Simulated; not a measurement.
With r²SCAN (plane waves, PAW), CaS in the rock salt structure (Fm-3m) relaxes to a = 5.696 Å. Ca has 6 nearest neighbours from 2.85 Å (octahedral); S has 6 nearest neighbours from 2.85 Å (octahedral). Its formation energy from the elements is -2461 meV/atom, with no fitted shifts.

It is gapped at this level: 2.80 eV (indirect). The valence maximum lies at Γ and the conduction minimum at X (3 equivalent valleys). The screened hybrid HSE06 puts the gap at 3.41 eV. Electrons at the band edge weigh 0.31, 0.31, 1.4 mₑ (principal values).

An equation-of-state fit gives a bulk modulus of 61.4 GPa. The relaxed-ion elastic constants in GPa are C11 = 136, C12 = 23.9, C44 = 36.2. The elastic constants imply a Debye temperature near 472 K. Perturbation theory gives ε∞ = 4.59. Letting the ions move raises it to ε0 = 10.8. Born charges are Ca +2.33, S -2.33 e. The phonon dispersion is stable (no imaginary branch). Without the LO–TO term the highest mode at Γ lies at 28.3 meV. Bader charges are Ca +1.52, S -1.52 e.

Measured, for comparison: gap (eV) 4.43 [temperature not stated; as given in David Waroquiers, Aurélien Lherbier, Anna Miglio et al., Physical Review B (2013), arXiv:1302.6756] against 2.80; HSE06 3.41; a (Å) 5.689 [room temperature; as given in M J Lucero, T M Henderson, G E Scuseria, Journal of Physics Condensed Matter (2012), arXiv:1111.4515] against 5.696; B₀ (GPa) 64.0 [temperature not stated; as given in S. C. Rakesh Roshan, N. Yedukondalu, Rajmohan Muthaiah et al., ACS Applied Energy Materials (2021), arXiv:2110.13857] against 61.4. The calculation is for a static lattice.

The r²SCAN relaxation kept the symmetry of its start. The references are the lowest solids computed at this level, not always the standard phases.

Potentials: the later of the program's two PAW sets.
